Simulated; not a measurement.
For bcc Nb, RPBE (plane waves, PAW) gives:

* **equilibrium lattice constant a**: 3.329 Å
* **bulk modulus B0**: 162 GPa

Problem. What does r²SCANh (plane waves, PAW) give for the same quantities?

Solution. 
- lattice constant a: 3.304 Å (decreases by 0.8 %)
- bulk modulus: 171 GPa (increases by 5.6 %)

For comparison: lattice constant a 3.294 Å (measured, static lattice: zero-point anharmonic expansion removed; as tabulated in Mejia-Rodriguez and Trickey (2018), arXiv:1807.09216); bulk modulus 173 GPa (measured, 0 K value with the zero-point phonon effect removed; as tabulated in Mejia-Rodriguez and Trickey (2018), arXiv:1807.09216).

Changes are worked out from the printed values.

Unless a cell is named, each level is at its own relaxed cell (RPBE 18.45, r²SCANh 18.03 Å³/atom).

The program's density-functional and Hartree–Fock values are scalar-relativistic unless marked +SOC, with PAW data made under PBE.
